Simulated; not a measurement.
# SnPt: computed property card

SnPt:
```cif
data_Pt2Sn2
_chemical_formula_sum 'Pt2 Sn2'
_space_group_name_H-M_alt 'P63/mmc'
_space_group_IT_number 194
_space_group_name_Hall '-P 6c 2c'
_cell_length_a 4.13690
_cell_length_b 4.13690
_cell_length_c 5.47739
_cell_angle_alpha 90.000
_cell_angle_beta 90.000
_cell_angle_gamma 120.000
loop_
_atom_site_label
_atom_site_type_symbol
_atom_site_symmetry_multiplicity
_atom_site_Wyckoff_symbol
_atom_site_fract_x
_atom_site_fract_y
_atom_site_fract_z
_atom_site_occupancy
Pt1 Pt 2 a 0.00000 0.00000 0.00000 1
Sn1 Sn 2 c 0.33333 0.66667 0.25000 1
```

Space group P6_3/mmc (No. 194), NiAs type; conventional cell a = b = 4.137 Å, c = 5.477 Å, α = β = 90.00°, γ = 120.00°.

Method: r²SCAN in a plane-wave PAW code. Geometry: relaxed at this level of theory. Other levels are named where they apply.

### Cell and energy

| Property | Value |
|---|---|
| Volume per atom | 20.30 Å³ |
| Density | 12.84 g/cm³ |
| Formation energy from the elements (no fitted shifts) | -0.61 eV/atom |

### Electronic structure

| Property | Value |
|---|---|
| Electronic character | metallic (no gap) |
| Density of states at the Fermi level | 0.34 states/eV per atom (mean over ±0.08 eV) |
| Gap with spin–orbit coupling | none (metallic) |

### Mechanics

| Property | Value |
|---|---|
| Bulk modulus (Birch–Murnaghan fit) | 143 GPa |
| Pressure derivative B′ | 5.3 |

### Charges

| Property | Value |
|---|---|
| Bader charges | Pt -0.92, Sn +0.92 e |

Measured values beside these (the calculation is for a static lattice, so differences also hold thermal and zero-point effects unless the basis says static lattice):

```tsv
quantity	measured	r²SCAN	basis and source
ΔH_f (eV/atom)	-0.61	-0.61	room temperature; 298 K; as given in Amanda Wang, Ryan Kingsbury, Matthew McDermott et al., Scientific Reports (2021), doi:10.1038/s41598-021-94550-5
```

The workflow started from an entry of the Crystallography Open Database (COD). Whether it is the stable phase at ambient conditions was not checked. Symmetry was held in the r²SCAN relaxation; its stability against distortions is not shown here. No spin polarisation was allowed. Axis ratios of metals converge slowly with the k-mesh, so a and c are less sure than the volume. The references are the lowest solids computed at this level, not always the standard phases. Scalar-relativistic: spin–orbit coupling is off unless named, which matters more the heavier the elements.

Potentials: the later of the program's two PAW sets.
